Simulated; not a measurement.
With the unnamed program at the LDA level (PAW), BaO in the rock salt structure (Fm-3m) relaxes to a = 5.434 Å. Ba has 6 nearest neighbours from 2.72 Å (octahedral); O has 6 nearest neighbours from 2.72 Å (octahedral). Its formation energy from the elements is -259 kJ/mol of atoms, with no fitted shifts.

It is gapped at this level: 1.68 eV (direct). The valence maximum lies at X and the conduction minimum at X (3 equivalent valleys). The electron mass is 0.37, 0.37, 1.2 mₑ (principal values). The hole mass is 0.38, 3.2, 3.2 mₑ (principal values).

An equation-of-state fit gives a bulk modulus of 858 kbar. The relaxed-ion elastic constants in GPa are C11 = 153, C12 = 52.6, C44 = 34.0. The elastic constants imply a Debye temperature near 306 K. Perturbation theory gives ε∞ = 4.28. Letting the ions move raises it to ε0 = 94.9. Born charges are Ba +2.80, O -2.80 e. The phonon dispersion is stable (no imaginary branch). Without the LO–TO term the highest mode at Γ lies at 86 cm⁻¹.

Measured, for comparison: gap (eV) 4.40 [temperature not stated; as given in arXiv:2211.14644] against 1.68 (no spin–orbit coupling); a (Å) 5.540 [room temperature; 300 K; as given in Juan A. Santana, Jaron T. Krogel, Paul R. C. Kent et al., The Journal of Chemical Physics (2016), arXiv:1608.06321] against 5.434; B₀ (GPa) 74.1 [room temperature; 300 K; as given in Juan A. Santana, Jaron T. Krogel, Paul R. C. Kent et al., The Journal of Chemical Physics (2016), arXiv:1608.06321] against 85.8. The calculation is for a static lattice.

The LDA relaxation kept the symmetry of its start. The references are the lowest solids computed at this level, not always the standard phases (solids in place of the gases). Spin–orbit coupling is left out wherever it is not named.

Potentials: the later of the program's two PAW sets.
